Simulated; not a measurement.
# AlN (triplet): one geometry, many settings at distance Al1–N2 = 1.789 Å

Aim: run AlN (triplet) at one geometry under a spread of methods and options, and see what each costs and gives.

Program: an electronic-structure code, Gaussian basis. Level of theory: the settings change from run to run. These are calculated values, not measurements.

19 further runs of the same task are left out: 2 for a known fault of the program, 11 that didn't finish, 6 set aside as unsound or not needed.

## (1) What is computed

The geometry derives from a PBE0/def2-TZVP stationary point (not a proven minimum). One bond is set to the value named and the two fragments are kept rigid.

2 atoms, charge 0, spin multiplicity 3.

Atoms are counted from 1 here; the program's logs count them from 0.

Bond lengths: Al1–N2 1.789 Å.

## (2) HF/cc-pVDZ

Input file in.yaml:

```yaml
crystal:
  periodic: [false, false, false]
  atoms:
    - {symbol: Al, position_ang: [0.000000, 0.000000, 0.000000]}
    - {symbol: N, position_ang: [0.000000, 0.000000, 1.789283]}
basis:
  gaussian: {orbitals: cc-pVDZ, fitting: {mean_field: def2-universal-jkfit}, point_charges: [{charge: -0.50, position_ang: [4.767, -0.019, -0.922]}]}
magnetization: {spin_polarized: true, initial_magnetization: 2}
hamiltonian: {xc: hf}
output: {orbitals: {seedname: orbitals}}
```

The run is started by

```bash
dft run in.yaml --threads 1 --pin off --events-out ev --progress --plain --max-ram 2393MiB
```

Standard output:

```text
Functional definition: HF
  name "HF"
  cite "Fock, Z. Phys. 61, 126 (1930) doi:10.1007/BF01340294"
  parent pbe
  exchange = exact_x
  correlation = 0
205 factors; integrals over basis functions are off by at most 5.1e-2 eV
mean field evaluation 1: about -8059.1526 eV, gradient 1.9e1 eV
mean field evaluation 2: about -8060.2311 eV, gradient 1.7e1 eV
mean field evaluation 4: about -8061.9296 eV, gradient 1.4e0 eV
mean field evaluation 8: about -8062.0488 eV, gradient 5.3e-3 eV
mean field evaluation 16: about -8062.0488 eV, gradient 1.4e-3 eV
mean field evaluation 32: about -8062.4266 eV, gradient 2.6e-5 eV
mean field evaluation 64: about -8059.4868 eV, gradient 6.8e0 eV
mean field evaluation 96: about -8059.5085 eV, gradient 6.7e0 eV
mean field evaluation 128: about -8062.3789 eV, gradient 5.2e-2 eV
mean field evaluation 160: about -8062.4266 eV, gradient 5.1e-4 eV
mean field evaluation 192: about -8061.7094 eV, gradient 1.7e0 eV
mean field evaluation 224: about -8058.8929 eV, gradient 3.0e0 eV
mean field evaluation 256: about -8057.4619 eV, gradient 7.8e0 eV
mean field -8062.42663368 eV, -296.2887138786 hartree, gradient 8.7e-6 eV, S^2 2.151933; 6 other end points of the search recorded, 0 dependent functions left out
reference -8062.42663368 eV, -296.2887138786 hartree; 11, 9 occupied and 21, 23 virtual orbitals, 205 factors
Total energy: -8062.42663368 eV, -296.2887138786 hartree
```

Wall time 0.75 s (1 thread of Arm Neoverse V1, shared host).

From the report: ⟨S²⟩ of the determinant 2.152 (pure triplet: 2.00).

## (3) CASCI(4,4)/def2-SVP

Input file in.yaml:

```yaml
crystal:
  periodic: [false, false, false]
  atoms:
    - {symbol: Al, position_ang: [0.000000, 0.000000, 0.000000]}
    - {symbol: N, position_ang: [0.000000, 0.000000, 1.789283]}
basis:
  gaussian: {orbitals: def2-SVP, fitting: {mean_field: def2-universal-jkfit}}
magnetization: {spin_polarized: false, initial_magnetization: 2}
hamiltonian: {pseudopotentials: {relativity: none}}
correlation: {active_space: {window: {electrons: 4, orbitals: 4}, fixed_orbitals: true}}
scf: {lower_state_search: full}
```

Launched as before.

Standard output (excerpt; [...] marks lines left out):

```text
Functional definition: HF
  name "HF"
  cite "Fock, Z. Phys. 61, 126 (1930) doi:10.1007/BF01340294"
  parent pbe
[...]
205 factors; integrals over basis functions are off by at most 7.4e-2 eV
[...]
mean field -8058.66285100 eV, -296.1503974164 hartree, gradient 2.4e-6 eV, S^2 2.000000; 17 other end points of the search recorded, 0 dependent functions left out
reference -8058.66285100 eV, -296.1503974164 hartree; 11, 9 occupied and 21, 23 virtual orbitals, 205 factors
state -8058.83045476 eV, -296.1565567409 hartree
WARN: the results are in doubt because the space or a class takes a part of the degenerate orbitals at 1.7300 eV
Total energy: -8058.83045476 eV, -296.1565567409 hartree
In doubt: the space or a class takes a part of the degenerate orbitals at 1.7300 eV
```

It took 0.78 s on 1 thread of Arm Neoverse V1, shared host.

From the report: 8 determinants; active occupations 1.96, 1.00, 1.00, 0.04. The program marks this result as in doubt; its last lines say why.

## (4) NEVPT2(4,4)/STO-3G

Input file in.yaml:

```yaml
crystal:
  periodic: [false, false, false]
  atoms:
    - {symbol: Al, position_ang: [0.000000, 0.000000, 0.000000]}
    - {symbol: N, position_ang: [0.000000, 0.000000, 1.789283]}
basis:
  gaussian: {orbitals: STO-3G}
magnetization: {spin_polarized: false, initial_magnetization: 2}
correlation: {method: sc_nevpt2, electrons: outside_noble_gas, active_space: {window: {electrons: 4, orbitals: 4}}}
```

Same command.

Standard output (excerpt; [...] marks lines left out):

```text
Functional definition: HF
  name "HF"
  cite "Fock, Z. Phys. 61, 126 (1930) doi:10.1007/BF01340294"
  parent pbe
[...]
156 factors; integrals over basis functions are off by at most 3.2e-5 eV
[...]
mean field -7963.68961894 eV, -292.6601955134 hartree, gradient 2.4e-6 eV, S^2 2.000000; 12 other end points of the search recorded, 0 dependent functions left out
reference -7963.68961894 eV, -292.6601955134 hartree; 11, 9 occupied and 3, 5 virtual orbitals, 156 factors
state -7964.09295180 eV, -292.6750177227 hartree
state -7964.09295180 eV, -292.6750177227 hartree; corrected -7964.62206532 eV, -292.6944622859 hartree
state -7964.05464475 eV, -292.6736099646 hartree
state -7964.05464475 eV, -292.6736099646 hartree; corrected -7964.64845858 eV, -292.6954322200 hartree
state -7964.05464475 eV, -292.6736099646 hartree; corrected -7964.64845858 eV, -292.6954322200 hartree
the orbitals are reached from a further start. From the first start the search ends at -7964.09290809 eV, -292.6750161163 hartree
WARN: the results are in doubt because another end's mean lies 0.038 eV lower, and its corrected mean 0.026 eV higher
Total energy: -7964.64845858 eV, -292.6954322200 hartree
In doubt: another end's mean lies 0.038 eV lower, and its corrected mean 0.026 eV higher
```

Wall time 0.36 s (1 thread of Arm Neoverse V1, shared host).

From the report: 8 determinants; active occupations 1.95, 1.00, 1.00, 0.04. The program marks this result as in doubt; its last lines say why.

## (5) MP2 on UHF/6-31G

Input file in.yaml:

```yaml
crystal:
  periodic: [false, false, false]
  atoms:
    - {symbol: Al, position_ang: [0.000000, 0.000000, 0.000000]}
    - {symbol: N, position_ang: [0.000000, 0.000000, 1.789283]}
basis:
  gaussian: {orbitals: 6-31G}
magnetization: {spin_polarized: true, initial_magnetization: 2}
correlation: {method: mp2, electrons: all}
```

Launched as before.

Standard output (excerpt; [...] marks lines left out):

```text
Functional definition: HF
  name "HF"
  cite "Fock, Z. Phys. 61, 126 (1930) doi:10.1007/BF01340294"
  parent pbe
[...]
270 factors; integrals over basis functions are off by at most 1.1e-4 eV
[...]
mean field -8061.02324913 eV, -296.2371404477 hartree, gradient 2.3e-6 eV, S^2 2.144639; 16 other end points of the search recorded, 0 dependent functions left out
reference -8061.02324913 eV, -296.2371404477 hartree; 11, 9 occupied and 11, 13 virtual orbitals, 270 factors
second order -2.20546150 eV of doubles, -0.00000000 eV of singles
Total energy: -8063.22871063 eV, -296.3181896629 hartree
```

It took 0.54 s on 1 thread of Arm Neoverse V1, shared host.

From the report: ⟨S²⟩ of the determinant 2.145 (pure triplet: 2.00).

## (6) CISDT/STO-3G

Input file in.yaml:

```yaml
crystal:
  periodic: [false, false, false]
  atoms:
    - {symbol: Al, position_ang: [0.000000, 0.000000, 0.000000]}
    - {symbol: N, position_ang: [0.000000, 0.000000, 1.789283]}
basis:
  gaussian: {orbitals: STO-3G}
magnetization: {spin_polarized: false, initial_magnetization: 2}
correlation: {active_space: {ras: {orbitals: [3, 2, 3], electrons: 8, max_holes: 3, max_particles: 3}, fixed_orbitals: true}}
scf: {lower_state_search: full}
output: {forces: true}
```

Launched as before.

Standard output (excerpt; [...] marks lines left out):

```text
Functional definition: HF
  name "HF"
  cite "Fock, Z. Phys. 61, 126 (1930) doi:10.1007/BF01340294"
  parent pbe
[...]
156 factors; integrals over basis functions are off by at most 3.2e-5 eV
[...]
mean field -7963.68961894 eV, -292.6601955134 hartree, gradient 2.4e-6 eV, S^2 2.000000; 17 other end points of the search recorded, 0 dependent functions left out
reference -7963.68961894 eV, -292.6601955134 hartree; 11, 9 occupied and 3, 5 virtual orbitals, 156 factors
state -7965.05432771 eV, -292.7103476354 hartree
[...]
Total energy: -7965.05432771 eV, -292.7103476354 hartree
Atom 0 at     0.000000     0.000000     0.000000 Å, force    -0.000000    -0.000000    -3.642891 eV/Å
Atom 1 at     0.000000     0.000000     1.789283 Å, force     0.000000     0.000000     3.642891 eV/Å
Dipole moment:     0.000000    -0.000000    -0.404356 e Å
```

Wall time 0.39 s (1 thread of Arm Neoverse V1, shared host).

From the report: 680 determinants.

## (7) MP2 on UHF/STO-3G

Input file in.yaml:

```yaml
crystal:
  periodic: [false, false, false]
  atoms:
    - {symbol: Al, position_ang: [0.000000, 0.000000, 0.000000]}
    - {symbol: N, position_ang: [0.000000, 0.000000, 1.789283]}
basis:
  gaussian: {orbitals: STO-3G, point_charges: [{charge: -1.00, position_ang: [3.287, -0.776, 0.644]}]}
magnetization: {spin_polarized: true, initial_magnetization: 2}
correlation: {method: mp2, electrons: outside_noble_gas}
```

Same command.

Standard output (excerpt; [...] marks lines left out):

```text
Functional definition: HF
  name "HF"
  cite "Fock, Z. Phys. 61, 126 (1930) doi:10.1007/BF01340294"
  parent pbe
[...]
156 factors; integrals over basis functions are off by at most 3.2e-5 eV
[...]
mean field -7964.16039496 eV, -292.6774962128 hartree, gradient 2.3e-6 eV, S^2 2.016715; 11 other end points of the search recorded, 0 dependent functions left out
6 core orbitals not correlated: weight in the atoms' cores, before any rotation towards them, 1.000 or more for the frozen orbitals, at most 0.000 for the correlated occupied ones
reference -7964.16039496 eV, -292.6774962128 hartree; 5, 3 occupied and 3, 5 virtual orbitals, 156 factors
second order -0.78397855 eV of doubles, -0.00000000 eV of singles
Total energy: -7964.94437351 eV, -292.7063068932 hartree
```

It took 0.21 s on 1 thread of Arm Neoverse V1, shared host.

From the report: ⟨S²⟩ of the determinant 2.017 (pure triplet: 2.00).

## (8) HF/def2-SVPD

Input file in.yaml:

```yaml
crystal:
  periodic: [false, false, false]
  atoms:
    - {symbol: Al, position_ang: [0.000000, 0.000000, 0.000000]}
    - {symbol: N, position_ang: [0.000000, 0.000000, 1.789283]}
basis:
  gaussian: {orbitals: def2-SVPD}
magnetization: {spin_polarized: true, initial_magnetization: 2}
hamiltonian: {xc: hf}
accuracy: high
output: {forces: true, orbitals: {seedname: orbitals}}
```

The command is unchanged.

Standard output (excerpt; [...] marks lines left out):

```text
Functional definition: HF
  name "HF"
  cite "Fock, Z. Phys. 61, 126 (1930) doi:10.1007/BF01340294"
  parent pbe
[...]
777 factors; integrals over basis functions are off by at most 3.6e-9 eV
[...]
mean field -8058.97167890 eV, -296.1617466324 hartree, gradient 2.2e-8 eV, S^2 2.129499; 8 other end points of the search recorded, 0 dependent functions left out
[...]
reference -8058.97167890 eV, -296.1617466324 hartree; 11, 9 occupied and 33, 35 virtual orbitals, 777 factors
Total energy: -8058.97167890 eV, -296.1617466324 hartree
Atom 0 at     0.000000     0.000000     0.000000 Å, force     0.000000     0.000000    -2.529543 eV/Å
Atom 1 at     0.000000     0.000000     1.789283 Å, force    -0.000000    -0.000000     2.529543 eV/Å
Dipole moment:    -0.085332    -0.000000    -0.212081 e Å
```

Wall time 2 s (1 thread of Arm Neoverse V1, shared host).

From the report: ⟨S²⟩ of the determinant 2.129 (pure triplet: 2.00).

## (9) NEVPT2(8,6)/6-31G

Input file in.yaml:

```yaml
crystal:
  periodic: [false, false, false]
  atoms:
    - {symbol: Al, position_ang: [0.000000, 0.000000, 0.000000]}
    - {symbol: N, position_ang: [0.000000, 0.000000, 1.789283]}
basis:
  gaussian: {orbitals: 6-31G}
magnetization: {spin_polarized: false, initial_magnetization: 2}
correlation: {method: sc_nevpt2, electrons: valence, active_space: {window: {electrons: 8, orbitals: 6}}}
```

Launched as before.

Standard output (excerpt; [...] marks lines left out):

```text
Functional definition: HF
  name "HF"
  cite "Fock, Z. Phys. 61, 126 (1930) doi:10.1007/BF01340294"
  parent pbe
[...]
270 factors; integrals over basis functions are off by at most 1.1e-4 eV
[...]
mean field -8060.93358577 eV, -296.2338453799 hartree, gradient 1.8e-6 eV, S^2 2.000000; 12 other end points of the search recorded, 0 dependent functions left out
reference -8060.93358577 eV, -296.2338453799 hartree; 11, 9 occupied and 11, 13 virtual orbitals, 270 factors
state -8061.37597489 eV, -296.2501028803 hartree
state -8061.37597489 eV, -296.2501028803 hartree; corrected -8063.30770571 eV, -296.3210926786 hartree
state -8061.30875416 eV, -296.2476325642 hartree
state -8061.30875416 eV, -296.2476325642 hartree; corrected -8062.90684222 eV, -296.3063612169 hartree
state -8061.37597489 eV, -296.2501028803 hartree; corrected -8063.30770571 eV, -296.3210926786 hartree
state -8061.34842062 eV, -296.2490902795 hartree
state -8061.34842062 eV, -296.2490902795 hartree; corrected -8062.97505830 eV, -296.3088681119 hartree
state -8061.37597489 eV, -296.2501028803 hartree; corrected -8063.30770571 eV, -296.3210926786 hartree
[...]
the orbitals are reached from a further start. From the first start the search ends at -8061.34839593 eV, -296.2490893723 hartree
Total energy: -8063.30770571 eV, -296.3210926786 hartree
```

Wall time 1.2 s (1 thread of Arm Neoverse V1, shared host).

From the report: 108 determinants; active occupations 2.00, 1.94, 1.92, 1.04, 1.00, 0.10.

## (10) BCCD on UHF/def2-SVPD

Input file in.yaml:

```yaml
crystal:
  periodic: [false, false, false]
  atoms:
    - {symbol: Al, position_ang: [0.000000, 0.000000, 0.000000]}
    - {symbol: N, position_ang: [0.000000, 0.000000, 1.789283]}
basis:
  gaussian: {orbitals: def2-SVPD}
magnetization: {spin_polarized: true, initial_magnetization: 2}
correlation: {method: bccd, electrons: valence}
accuracy: high
scf: {lower_state_search: off}
output: {forces: true}
```

The command is unchanged.

Standard output (excerpt; [...] marks lines left out):

```text
Functional definition: HF
  name "HF"
  cite "Fock, Z. Phys. 61, 126 (1930) doi:10.1007/BF01340294"
  parent pbe
[...]
777 factors; integrals over basis functions are off by at most 3.6e-9 eV
[...]
mean field -8058.97167890 eV, -296.1617466324 hartree, gradient 2.2e-8 eV, S^2 2.129499; 1 other end points of the search recorded, 0 dependent functions left out
6 core orbitals not correlated: weight in the atoms' cores, before any rotation towards them, 1.000 or more for the frozen orbitals, at most 0.000 for the correlated occupied ones
reference -8058.97167890 eV, -296.1617466324 hartree; 5, 3 occupied and 33, 35 virtual orbitals, 777 factors
second order -3.82274143 eV of doubles, -0.00000000 eV of singles
cycle   1  -4.37667939 eV  change   -5.5e-1 eV  update   7.8e-2
[...]
cycle  64  -4.69602638 eV  change   2.0e-10 eV  update  7.3e-10
[...]
Total energy: -8063.66770528 eV, -296.3343224187 hartree
Atom 0 at     0.000000     0.000000     0.000000 Å, force     0.000000     0.000000    -3.022518 eV/Å
Atom 1 at     0.000000     0.000000     1.789283 Å, force    -0.000000    -0.000000     3.022518 eV/Å
Dipole moment:     0.004135     0.000002    -0.204008 e Å
Checks for a lower state left out: starts, cluster_reference, orbital_swaps, neighbouring_geometries, increment
```

Wall time 11 s (1 thread of Arm Neoverse V1, shared host).

From the report: ⟨S²⟩ of the determinant 2.129 (pure triplet: 2.00); correlation -4.6960 eV; largest double amplitude 0.10.

## (11) All runs side by side

 † marks a result that the program doubts.

```
                                    level         correlated  functions  energy (eV)    time
       HF/cc-pVDZ (beside a point charge)                            32   -8062.4266  0.75 s
                    CASCI(4,4)/def2-SVP †                            32   -8058.8305  0.78 s
                     NEVPT2(4,4)/STO-3G †  outside noble gas         14   -7964.6485  0.36 s
                         MP2 on UHF/6-31G                all         22   -8063.2287  0.54 s
                             CISDT/STO-3G  outside noble gas         14   -7965.0543  0.39 s
MP2 on UHF/STO-3G (beside a point charge)  outside noble gas         14   -7964.9444  0.21 s
                             HF/def2-SVPD                            44   -8058.9717     2 s
                        NEVPT2(8,6)/6-31G            valence         22   -8063.3077   1.2 s
                    BCCD on UHF/def2-SVPD            valence         44   -8063.6677    11 s
```

## (12) Summary of results

| quantity | value |
| --- | --- |
| runs | 9 |
| quickest | MP2 on UHF/STO-3G (beside a point charge), 0.21 s |
| slowest | BCCD on UHF/def2-SVPD, 11 s |

**Reading.** Total energies in different bases, with other cores or another treatment of relativity can't be set against each other. BCCD on UHF/def2-SVPD took 50 times as long as MP2 on UHF/STO-3G (beside a point charge); the jobs differ in more than the method.
